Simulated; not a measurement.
An input:

Input:
```yaml
crystal:
  lattice:
    - [1.655621935, -5.0860654509, 0.0]
    - [1.655621935, 5.0860654509, 0.0]
    - [0.0, 0.0, 4.1203975379]
  atoms:
    - { symbol: P, position: [0.3935429363, 0.6064570637, 0.5707661242] }
    - { symbol: P, position: [0.6064570637, 0.3935429363, 0.4292338758] }
    - { symbol: P, position: [0.8935429363, 0.1064570637, 0.9292338758] }
    - { symbol: P, position: [0.1064570637, 0.8935429363, 0.0707661242] }
kpoints:
  mp_grid: { grid: [13, 13, 10] }
  band_path:
    path:
      - [[0.0, 0.0, 0.0], [-0.5, 0.5, 0.0], [-0.2764910067, 0.7235089933, 0.0]]  # Γ-Y-C_0
      - [[0.2764910067, 0.2764910067, 0.0], [0.0, 0.0, 0.0], [0.0, 0.0, 0.5], [0.2764910067, 0.2764910067, 0.5]]  # Σ_0-Γ-Z-A_0
      - [[-0.2764910067, 0.7235089933, 0.5], [-0.5, 0.5, 0.5], [-0.5, 0.5, 0.0]]  # E_0-T-Y
      - [[0.0, 0.0, 0.0], [0.0, 0.5, 0.0], [0.0, 0.5, 0.5], [0.0, 0.0, 0.5], [-0.5, 0.5, 0.5]]  # Γ-S-R-Z-T
    npoints: 10
basis: { xc_grid: 2 }
hamiltonian:
  xc: lda
  pseudopotentials: { kind: paw }
scf:
  n_extra_bands: 8
  convergence: { dr2_threshold: 0.0000000001 }
  occupations: { method: gaussian, width: 0.05 }
checkpoint: { write: metal.run }
output:
  forces: true
  stress: true
  eigenvalues: true
  cutoff_correction: 700 eV
  dos:
    e_range: [-15.0, 12.0]
    de: 0.05
    nscf_kmesh: { grid: [20, 20, 15] }
    projected: { site_lists: { cell: [P] } }
```

Problem. How many symmetry operations and irreducible k-points will the run report?

Solution. 8 operations, 294 of 1690 k-points.

Problem. With a cutoff of 420 eV, how many plane waves at Γ?

Solution. 1349.

It took around 2.2 core-minutes (rough) on shared server cores.

Space group Cmce (black phosphorus). The cell was relaxed with LDA under the symmetry of its start. A crystal of weakly bound layers computed without a dispersion correction: the cell and the soft elastic constants depend strongly on that. The measured gap is 0.35 eV (temperature not stated; as given in arXiv:1807.05623), which this level misses.

Potentials: the later of the program's two PAW sets.

The program is a plane-wave DFT code.
